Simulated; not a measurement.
# C₂HAl (singlet): one geometry, many settings

What do other methods and options give for C₂HAl (singlet) at this geometry, and how long do they take?

Program: an electronic-structure code, Gaussian basis. Level of theory: the settings change from run to run. These are calculated values, not measurements.

18 further runs of the same task are left out: 8 that didn't finish, 10 set aside as unsound or not needed. Runs told in other sessions of the task aren't counted.

## 1. The geometry

The geometry is a PBE0/def2-TZVP stationary point (not a proven minimum).

4 atoms, charge 0, spin multiplicity 1.

Atoms are counted from 1 here; the program's logs count them from 0.

Bond lengths: Al1–C3 1.968 Å, C2–C3 1.216 Å, C2–H4 1.067 Å. Angles: C3–C2–H4 180.0°, Al1–C3–C2 180.0°.

## 2. BCCD on UHF/STO-3G

Contents of in.yaml:

```yaml
crystal:
  periodic: [false, false, false]
  atoms:
    - {symbol: Al, position_ang: [0.000000, 0.000000, 2.350575]}
    - {symbol: C, position_ang: [0.000000, 0.000000, -0.832925]}
    - {symbol: C, position_ang: [0.000000, 0.000000, 0.382775]}
    - {symbol: H, position_ang: [0.000000, 0.000000, -1.900425]}
basis:
  gaussian: {orbitals: STO-3G}
magnetization: {spin_polarized: true, initial_magnetization: 0}
correlation: {method: bccd, electrons: outside_noble_gas}
```

Command:

```sh
dft run in.yaml --threads 1 --pin off --events-out ev --progress --plain --max-ram 2393MiB
```

Log, shortened:

```text
Functional definition: HF
  name "HF"
  cite "Fock, Z. Phys. 61, 126 (1930) doi:10.1007/BF01340294"
  parent pbe
[...]
238 factors; integrals over basis functions are off by at most 2.6e-5 eV
[...]
mean field -8552.01647478 eV, -314.2808086831 hartree, gradient 2.4e-6 eV, S^2 0.137421; 6 other end points of the search recorded, 0 dependent functions left out
7 core orbitals not correlated: weight in the atoms' cores, before any rotation towards them, 1.000 or more for the frozen orbitals, at most 0.000 for the correlated occupied ones
reference -8552.01647478 eV, -314.2808086831 hartree; 6, 6 occupied and 7, 7 virtual orbitals, 238 factors
second order -4.27876479 eV of doubles, -0.00000000 eV of singles
cycle   1  -4.66778015 eV  change   -3.9e-1 eV  update   9.8e-2
[...]
cycle  12  -5.29555503 eV  change    3.8e-6 eV  update   2.0e-6
Total energy: -8557.31202980 eV, -314.4754167408 hartree
```

Run time: 0.51 s. Hardware: 1 thread of Arm Neoverse V1, shared host.

From the report: ⟨S²⟩ of the determinant 0.137 (pure singlet: 0.00); correlation -5.2956 eV; largest double amplitude 0.11.

## 3. CASCI(4,5)/STO-3G

Changes to in.yaml since step 2:

```diff
@@ -9,3 +9,3 @@
   gaussian: {orbitals: STO-3G}
-magnetization: {spin_polarized: true, initial_magnetization: 0}
-correlation: {method: bccd, electrons: outside_noble_gas}
+hamiltonian: {pseudopotentials: {relativity: none}}
+correlation: {active_space: {window: {electrons: 4, orbitals: 5}, fixed_orbitals: true, states: [{multiplicity: 1, weights: [0.5, 0.5]}]}}
```

Launched as before.

Log:

```text
Functional definition: HF
  name "HF"
  cite "Fock, Z. Phys. 61, 126 (1930) doi:10.1007/BF01340294"
  parent pbe
  exchange = exact_x
  correlation = 0
335 factors; integrals over basis functions are off by at most 2.9e-8 eV
mean field evaluation 1: about -8551.0118 eV, gradient 1.4e1 eV
mean field evaluation 2: about -8551.0202 eV, gradient 1.4e1 eV
mean field evaluation 4: about -8551.9734 eV, gradient 3.2e0 eV
mean field evaluation 8: about -8552.0044 eV, gradient 1.5e-2 eV
mean field -8552.00440932 eV, -314.2803652858 hartree, gradient 2.1e-6 eV, S^2 0.000000; 0 other end points of the search recorded, 0 dependent functions left out
reference -8552.00440932 eV, -314.2803652858 hartree; 13, 13 occupied and 7, 7 virtual orbitals, 335 factors
state -8553.23361908 eV, -314.3255379111 hartree
state -8546.41073243 eV, -314.0748014514 hartree
WARN: the results are in doubt because the space or a class takes a part of the degenerate orbitals at -7.2048 eV
Total energy: -8549.82217575 eV, -314.2001696813 hartree
In doubt: the space or a class takes a part of the degenerate orbitals at -7.2048 eV
```

Wall time 0.12 s (1 thread of Arm Neoverse V1, shared host).

From the report: 28 determinants; active occupations (of the averaged states) 1.91, 1.48, 0.53, 0.07, 0.01. Mind the lines of doubt at the end of the log.

## 4. CASSCF(8,5)/STO-3G

Changes to in.yaml since step 3:

```diff
@@ -9,3 +9,2 @@
   gaussian: {orbitals: STO-3G}
-hamiltonian: {pseudopotentials: {relativity: none}}
-correlation: {active_space: {window: {electrons: 4, orbitals: 5}, fixed_orbitals: true, states: [{multiplicity: 1, weights: [0.5, 0.5]}]}}
+correlation: {active_space: {window: {electrons: 8, orbitals: 5}}}
```

Same command.

Log:

```text
Functional definition: HF
  name "HF"
  cite "Fock, Z. Phys. 61, 126 (1930) doi:10.1007/BF01340294"
  parent pbe
  exchange = exact_x
  correlation = 0
238 factors; integrals over basis functions are off by at most 2.6e-5 eV
mean field evaluation 1: about -8551.0118 eV, gradient 1.4e1 eV
mean field evaluation 2: about -8551.0198 eV, gradient 1.4e1 eV
mean field evaluation 4: about -8551.9731 eV, gradient 3.2e0 eV
mean field evaluation 8: about -8552.0043 eV, gradient 1.3e-2 eV
mean field -8552.00432539 eV, -314.2803622013 hartree, gradient 1.7e-6 eV, S^2 0.000000; 0 other end points of the search recorded, 0 dependent functions left out
reference -8552.00432539 eV, -314.2803622013 hartree; 13, 13 occupied and 7, 7 virtual orbitals, 238 factors
state -8552.94230552 eV, -314.3148323352 hartree
Total energy: -8552.94230552 eV, -314.3148323352 hartree
```

Run time: 0.33 s. Hardware: 1 thread of Arm Neoverse V1, shared host.

From the report: 25 determinants; active occupations 2.00, 2.00, 2.00, 1.93, 0.08.

## 5. BCCD on RHF/cc-pVDZ

Changes to in.yaml since step 4:

```diff
@@ -8,3 +8,4 @@
 basis:
-  gaussian: {orbitals: STO-3G}
-correlation: {active_space: {window: {electrons: 8, orbitals: 5}}}
+  gaussian: {orbitals: cc-pVDZ, fitting: {mean_field: def2-universal-jkfit}}
+magnetization: {spin_polarized: false}
+correlation: {method: bccd, electrons: outside_noble_gas}
```

Launched as before.

Log, shortened:

```text
Functional definition: HF
  name "HF"
  cite "Fock, Z. Phys. 61, 126 (1930) doi:10.1007/BF01340294"
  parent pbe
[...]
296 factors; integrals over basis functions are off by at most 1.9e-1 eV
[...]
mean field -8657.73318480 eV, -318.1658261191 hartree, gradient 2.2e-6 eV, S^2 0.000000; 3 other end points of the search recorded, 0 dependent functions left out; unrestricted orbitals would lower it
7 core orbitals not correlated: weight in the atoms' cores, before any rotation towards them, 1.000 or more for the frozen orbitals, at most 0.000 for the correlated occupied ones
reference -8657.73318480 eV, -318.1658261191 hartree; 6, 6 occupied and 38, 38 virtual orbitals, 296 factors
second order -7.90406001 eV of doubles, -0.00000000 eV of singles
cycle   1  -8.15049423 eV  change   -2.5e-1 eV  update   9.4e-2
[...]
cycle  10  -8.57030422 eV  change   -3.5e-6 eV  update   4.8e-6
Total energy: -8666.30348902 eV, -318.4807789900 hartree
```

It took 0.69 s on 1 thread of Arm Neoverse V1, shared host.

From the report: correlation -8.5703 eV; largest double amplitude 0.10.

## 6. CISD/cc-pVDZ

Changes to in.yaml since step 5:

```diff
@@ -8,4 +8,4 @@
 basis:
-  gaussian: {orbitals: cc-pVDZ, fitting: {mean_field: def2-universal-jkfit}}
-magnetization: {spin_polarized: false}
-correlation: {method: bccd, electrons: outside_noble_gas}
+  gaussian: {orbitals: cc-pVDZ}
+correlation: {active_space: {ras: {orbitals: [6, 0, 38], electrons: 12, max_holes: 2, max_particles: 2}, fixed_orbitals: true}}
+scf: {lower_state_search: light}
```

Same command.

Log:

```text
Functional definition: HF
  name "HF"
  cite "Fock, Z. Phys. 61, 126 (1930) doi:10.1007/BF01340294"
  parent pbe
  exchange = exact_x
  correlation = 0
492 factors; integrals over basis functions are off by at most 1.3e-3 eV
mean field evaluation 1: about -8655.8047 eV, gradient 2.3e1 eV
mean field evaluation 2: about -8655.8089 eV, gradient 2.3e1 eV
mean field evaluation 4: about -8657.7017 eV, gradient 2.8e0 eV
mean field evaluation 8: about -8657.7338 eV, gradient 1.6e-4 eV
mean field evaluation 16: about -8654.1507 eV, gradient 1.2e1 eV
mean field -8657.73376242 eV, -318.1658473463 hartree, gradient 2.3e-6 eV, S^2 0.000000; 2 other end points of the search recorded, 0 dependent functions left out
reference -8657.73376242 eV, -318.1658473463 hartree; 13, 13 occupied and 38, 38 virtual orbitals, 492 factors
state -8665.38615770 eV, -318.4470676857 hartree
Total energy: -8665.38615770 eV, -318.4470676857 hartree
```

Run time: 1.5 s. Hardware: 1 thread of Arm Neoverse V1, shared host.

From the report: 20,417 determinants.

## 7. CCSD(T) on UHF/def2-mTZVP

Changes to in.yaml since step 6:

```diff
@@ -8,4 +8,4 @@
 basis:
-  gaussian: {orbitals: cc-pVDZ}
-correlation: {active_space: {ras: {orbitals: [6, 0, 38], electrons: 12, max_holes: 2, max_particles: 2}, fixed_orbitals: true}}
-scf: {lower_state_search: light}
+  gaussian: {orbitals: def2-mTZVP}
+magnetization: {spin_polarized: true, initial_magnetization: 0}
+correlation: {method: ccsd_t, electrons: valence}
```

Launched as before.

Log, shortened:

```text
Functional definition: HF
  name "HF"
  cite "Fock, Z. Phys. 61, 126 (1930) doi:10.1007/BF01340294"
  parent pbe
[...]
579 factors; integrals over basis functions are off by at most 9.2e-4 eV
[...]
mean field -8658.29332021 eV, -318.1864107158 hartree, gradient 5.4e-6 eV, S^2 0.000000; 9 other end points of the search recorded, 0 dependent functions left out
determinant -8658.29332021 eV, -318.1864107158 hartree, with singles and doubles -8666.84586467 eV, -318.5007109276 hartree
determinant -8655.62051371 eV, -318.0881868886 hartree, with singles and doubles -8664.02870957 eV, -318.3971823870 hartree
7 core orbitals not correlated: weight in the atoms' cores, before any rotation towards them, 1.000 or more for the frozen orbitals, at most 0.000 for the correlated occupied ones
reference -8658.29332021 eV, -318.1864107158 hartree; 6, 6 occupied and 50, 50 virtual orbitals, 579 factors
second order -7.95582411 eV of doubles, -0.00000000 eV of singles
cycle   1  -8.55273318 eV  change   -1.9e-4 eV  update   3.7e-4
[...]
cycle   6  -8.55299779 eV  change   -1.2e-5 eV  update   1.5e-6
perturbative correction -0.41729787 eV, -0.0153354139 hartree
Total energy: -8667.26361587 eV, -318.5160630011 hartree
```

Run time: 6 s. Hardware: 1 thread of Arm Neoverse V1, shared host.

From the report: ⟨S²⟩ of the determinant 0.000 (pure singlet: 0.00); correlation -8.9703 eV; T1 0.016; largest double amplitude 0.11.

## 8. The runs in one table

Where basis and cores are those of an earlier RCCSDT(Q)/cc-pVDZ run (-8666.7559 eV), and the records show the same count of frozen orbitals and kind of state, the miss against it is given; a blank cell means that this couldn't be shown. † marks a result that the program doubts.

```csv
level,correlated,functions,energy (eV),from RCCSDT(Q) (meV),time
BCCD on UHF/STO-3G,outside noble gas,20,-8557.3120,,0.51 s
"CASCI(4,5)/STO-3G (mean of several states) †",,20,-8549.8222,,0.12 s
"CASSCF(8,5)/STO-3G",,20,-8552.9423,,0.33 s
BCCD on RHF/cc-pVDZ,outside noble gas,51,-8666.3035,452.4,0.69 s
CISD/cc-pVDZ,outside noble gas,51,-8665.3862,1369.7,1.5 s
CCSD(T) on UHF/def2-mTZVP,valence,63,-8667.2636,,6 s
```

## 9. Outcome

```
quantity                                                 value
    runs                                                     6
quickest  CASCI(4,5)/STO-3G (mean of several states) †, 0.12 s
 slowest                        CCSD(T) on UHF/def2-mTZVP, 6 s
```

In words: Total energies in different bases, with other cores or another treatment of relativity can't be set against each other. CCSD(T) on UHF/def2-mTZVP took 50 times as long as CASCI(4,5)/STO-3G (mean of several states) †; the jobs differ in more than the method. Among the correlated runs with a miss given, it spans +452 to +1370 meV.
